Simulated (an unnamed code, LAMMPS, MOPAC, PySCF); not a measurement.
# Ladder of methods for the lattice constant a of cubic BN

Reference value: 3.593 Å (measured, corrected for zero-point motion; as tabulated in Goldzak et al. (2022), arXiv:2208.04865).

Question: What do ExTeP BN.extep, PM3 semi-empirical Hartree-Fock (MOPAC), PBE, MP2, CCSD(T) give, and how far is each from the reference?

Answer: 
| level (code) | value (Å) | error (%) |
|---|---|---|
| ExTeP BN.extep (LAMMPS) | 3.557 | -1.00 |
| PM3 semi-empirical Hartree-Fock (MOPAC) | 3.796 | +5.65 |
| PBE (unnamed code) | 3.625 | +0.89 |
| MP2 (PySCF) | 3.596 ± 0.02 | +0.08 |
| CCSD(T) (PySCF) | 3.603 ± 0.02 | +0.28 |

Closest of the ranked levels: MP2 (+0.08 %) and CCSD(T) (+0.28 %), whose order is left open by their bars of 0.02 Å. Among them PM3 semi-empirical Hartree-Fock (MOPAC) (+5.65 %) misses by most. Within 0.5 % by their central values: MP2, CCSD(T).

A ± on a computed value is a rough bar: the spread of its extrapolation, a floor set from checks against published values, or a statistical error. PM3 semi-empirical Hartree-Fock (MOPAC): the method was fitted mainly to molecules. PM3 semi-empirical Hartree-Fock (MOPAC): the run uses a supercell at the zone centre in place of a k mesh. The unnamed code's density-functional and Hartree–Fock values are scalar-relativistic unless marked +SOC, with PAW data made under PBE.

Empirical potentials (ExTeP BN.extep) are fitted to chosen data: where that held the value shown, agreement is built in, and what lay outside the fit can be far off.

Differences are worked out from the printed values.

The unnamed code is a program for electronic structure.
